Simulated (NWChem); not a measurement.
# C2H3ClO (acetyl chloride): PBE0/cc-pVDZ

What is the vertical singlet–triplet gap of C2H3ClO (acetyl chloride) at PBE0/cc-pVDZ? 

The calculation is run with NWChem 7.3.0.

2 further runs of the same task are left out: 1 that didn't finish, 1 set aside as unsound or not needed.

**Measured values to compare with.**

From NIST CCCBDB, for the gas: dipole moment 2.72 D.

The runs below are set against these values where they give the same quantity.

## 1. The system as given

C2H3ClO: 7 atoms, total charge 0, spin state singlet. SMILES: `CC(=O)Cl`. Geometry: relaxed at PBE0-D4/def2-TZVP.

Bond lengths: C1–C2 1.491 Å, C2–O3 1.179 Å, C2–Cl4 1.794 Å, C1–H5 1.089 Å, C1–H6 1.091 Å, C1–H7 1.091 Å. Angles: C1–C2–O3 127.8°, C1–C2–Cl4 111.8°, O3–C2–Cl4 120.4°, C2–C1–H5 109.4°, C2–C1–H6 109.4°, C2–C1–H7 109.4°, H5–C1–H6 110.6°, H5–C1–H7 110.6°, H6–C1–H7 107.3°.

## 2. Energy and forces at PBE0/cc-pVDZ

run.py reads:

```python
from ase import Atoms
from ase.calculators.nwchem import NWChem

mol = Atoms('CCOClHHH', positions=[
    [0.144710, 0.666770, 0.108700],
    [0.017280, -0.815930, 0.021550],
    [0.681540, -1.630880, 0.555040],
    [-1.337090, -1.306820, -1.047030],
    [0.973300, 0.921250, 0.767410],
    [-0.788440, 1.089970, 0.484050],
    [0.308710, 1.075650, -0.889730],
])

calc = NWChem(
    label='calc',
    theory='dft',
    memory='2200 mb',
    basis='cc-pVDZ',
    basispar='spherical bse',
    dft={'xc': 'pbe0', 'mult': '1', 'grid': 'xfine', 'convergence': 'energy 1e-08', 'iterations': '100', 'mulliken': None},
)
mol.calc = calc

forces = mol.get_forces()
e = mol.get_potential_energy()
print(f"E = {e:.6f} eV")
print("forces (eV/A):")
for s, f in zip(mol.symbols, forces):
    print(f"{s:2s} {f[0]:10.5f} {f[1]:10.5f} {f[2]:10.5f}")
print("dipole (e A):", mol.get_dipole_moment().round(4))
```

Run with:

```sh
$ export ASE_NWCHEM_COMMAND="nwchem PREFIX.nwi > PREFIX.nwo"
$ python run.py
```

Log:

```text
E = -16684.392856 eV
forces (eV/A):
C    -0.02972   -0.14691   -0.02283
C    -0.09235    0.33949   -0.07621
O     0.32812   -0.40711    0.26416
Cl   -0.22852   -0.07436   -0.18080
H     0.22297    0.05775    0.17689
H    -0.24338    0.11750    0.09858
H     0.04283    0.11364   -0.25989
dipole (e A): [0.0388 0.5658 0.0253]
```

The calculator wrote calc.nwi:

```
title "calc"

permanent_dir calc

scratch_dir calc

start calc

geometry units angstrom nocenter noautosym noautoz
  C  1.4471000000000001e-01 6.6676999999999997e-01 1.0870000000000000e-01
  C  1.7280000000000000e-02 -8.1593000000000004e-01 2.1550000000000000e-02
  O  6.8154000000000003e-01 -1.6308800000000001e+00 5.5503999999999998e-01
  Cl -1.3370899999999999e+00 -1.3068200000000001e+00 -1.0470299999999999e+00
  H  9.7330000000000005e-01 9.2125000000000001e-01 7.6741000000000004e-01
  H  -7.8844000000000003e-01 1.0899700000000001e+00 4.8404999999999998e-01
  H  3.0870999999999998e-01 1.0756500000000000e+00 -8.8973000000000002e-01
end

memory 2200 mb

basis spherical bse noprint
   * library cc-pVDZ
end

dft
  xc pbe0
  mult 1
  grid xfine
  convergence energy 1e-08
  iterations 100
  mulliken
end

task dft gradient
```

calc.nwo:

```text
Northwest Computational Chemistry Package (NWChem) 7.3.0
             --------------------------------------------------------

           Job information
           ---------------

    nwchem branch   = 7.3.0
    use scalapack   = T
    input           = calc.nwi
    prefix          = calc.
    data base       = calc/calc.db
    status          = startup
    nproc           =        1

           Memory information
           ------------------

    heap     =     72089596 doubles =      550.0 Mbytes
    stack    =     72089601 doubles =      550.0 Mbytes
    global   =    144179200 doubles =     1100.0 Mbytes (distinct from heap & stack)
    total    =    288358397 doubles =     2200.0 Mbytes
    verify   = yes
    hardfail = no

           Directory information
           ---------------------

  0 permanent = calc
  0 scratch   = calc

[... 103 lines left out ...]
  convergence criterion.
[... 17 lines left out ...]
          Convergence on gradient requested:  5.00D-04
[... 26 lines left out ...]
          Convergence aids based upon iterative change in
[... 28 lines left out ...]
 1-e energy   =   -1137.917106
[... 44 lines left out ...]
         Total DFT energy =     -613.140133370273
[... 2 lines left out ...]
    Exchange-Corr. energy =      -48.484388123110
[... 594 lines left out ...]
          Convergence on energy requested:  1.00D-08
[... 24 lines left out ...]
          Spatial weights used:  Erf1
[... 4 lines left out ...]
          total energy or number of iterations.
[... 28 lines left out ...]
    atom               coordinates                        gradient
                 x          y          z           x          y          z
   1 C       0.273462   1.260013   0.205413    0.000578   0.002857   0.000444
   2 C       0.032654  -1.541884   0.040724    0.001796  -0.006602   0.001482
   3 O       1.287924  -3.081916   1.048874   -0.006381   0.007917  -0.005137
   4 Cl     -2.526734  -2.469532  -1.978600    0.004444   0.001446   0.003516
   5 H       1.839270   1.740910   1.450195   -0.004336  -0.001123  -0.003440
   6 H      -1.489936   2.059745   0.914722    0.004733  -0.002285  -0.001917
   7 H       0.583377   2.032684  -1.681346   -0.000833  -0.002210   0.005054

                 ----------------------------------------
                 |  Time  |  1-e(secs)   |  2-e(secs)   |
                 ----------------------------------------
                 |  CPU   |       0.01   |       7.32   |
                 ----------------------------------------
                 |  WALL  |       0.01   |       7.32   |
                 ----------------------------------------

 Task  times  cpu:       47.3s     wall:       47.3s
 Total times  cpu:       47.3s     wall:       47.3s
```

It took 48 s on 1 thread of Intel Xeon Platinum 8488C (Sapphire Rapids), shared host; peak memory 0.13 GiB.

## 3. The triplet: the energy at UPBE0/cc-pVDZ

c2h3clo.nw reads:

```
start c2h3clo
memory 2200 mb

geometry units angstroms noautosym nocenter noautoz
  C      0.144710     0.666770     0.108700
  C      0.017280    -0.815930     0.021550
  O      0.681540    -1.630880     0.555040
  Cl    -1.337090    -1.306820    -1.047030
  H      0.973300     0.921250     0.767410
  H     -0.788440     1.089970     0.484050
  H      0.308710     1.075650    -0.889730
end

basis spherical bse
  C library cc-pVDZ
  O library cc-pVDZ
  Cl library cc-pVDZ
  H library cc-pVDZ
end

dft
  xc pbe0
  mult 3
  grid xfine
  convergence energy 1e-08
  maxiter 100
  mulliken
end

task dft energy
```

Run with:

```sh
$ nwchem c2h3clo.nw > c2h3clo.out
```

Log:

```text
[...]
          Wavefunction type:  spin polarized.
          No. of atoms     :     7
          No. of electrons :    40
[...]
          Charge           :     0
          Spin multiplicity:     3
[...]
          AO basis - number of functions:    75
[...]
              XC Information
              --------------
                         PBE0 Method XC Functional
                     Hartree-Fock (Exact) Exchange  0.250
          PerdewBurkeErnzerhof Exchange Functional  0.750
            Perdew 1991 LDA Correlation Functional  1.000 local
           PerdewBurkeErnz. Correlation Functional  1.000 non-local
[...]
 d= 0,ls=0.0,diis     1   -612.8809477808 -7.63D+02  7.44D-03  1.45D-01     5.7
[...]
 d= 0,ls=0.0,diis    12   -612.9677336708 -6.64D-09  7.54D-07  1.92D-09    59.1
[...]
         Total DFT energy =     -612.967733670809
      One electron energy =    -1139.828518562037
           Coulomb energy =      425.714317379925
    Exchange-Corr. energy =      -48.511768029150
 Nuclear repulsion energy =      149.658235540452
[...]
      Total Density - Mulliken Population Analysis
     ---------------------------------------------
    Atom       Charge   Shell Charges
 -----------   ------   -------------------------------------------------------
    1 C    6     6.00   2.01  0.66  0.36  2.10  0.81  0.05
    2 C    6     6.19   2.01  0.66  0.47  2.11  0.77  0.16
    3 O    8     7.99   2.01  0.88  0.89  2.77  1.42  0.02
    4 Cl  17    17.05   2.00  2.03  0.97  0.95  6.00  3.04  2.02  0.04
    5 H    1     0.93   0.74  0.16  0.03
    6 H    1     0.92   0.74  0.16  0.03
    7 H    1     0.92   0.74  0.16  0.03
[...]
      <S2> =      2.0075 (Exact =     2.0000)
[...]
```

Wall time 60 s (1 thread of Intel Xeon Platinum 8488C (Sapphire Rapids), shared host); peak memory 0.13 GiB.

## 4. What came out

At PBE0/cc-pVDZ:

```
                                        quantity          value
                           singlet: total energy  -613.14013 Eh
                          singlet: dipole moment         2.73 D
                            singlet: HOMO energy       -8.40 eV
                            singlet: LUMO energy       -0.76 eV
                          singlet: HOMO–LUMO gap        7.64 eV
               singlet: largest force on an atom     0.586 eV/Å
                           triplet: total energy  -612.96773 Eh
                          triplet: dipole moment         1.69 D
     triplet: HOMO energy (highest over α and β)       -3.67 eV
                                   triplet: ⟨S²⟩          2.007
vertical energy of the triplet above the singlet       4.691 eV
```

**Reading.** At this shape the triplet lies 4.69 eV (108 kcal/mol) above the singlet. The largest force (singlet) is 0.59 eV/Å: the shape isn't a stationary point for this species at this level. Mulliken charges (singlet) run from -0.13 on O3 to +0.09 on H6; they depend strongly on the basis. At PBE0/cc-pVDZ: The measured dipole moment is 2.72 D (NIST CCCBDB); the computed value is within 0.01 D. Mulliken charges (triplet) run from -0.19 on C2 to +0.08 on H6.
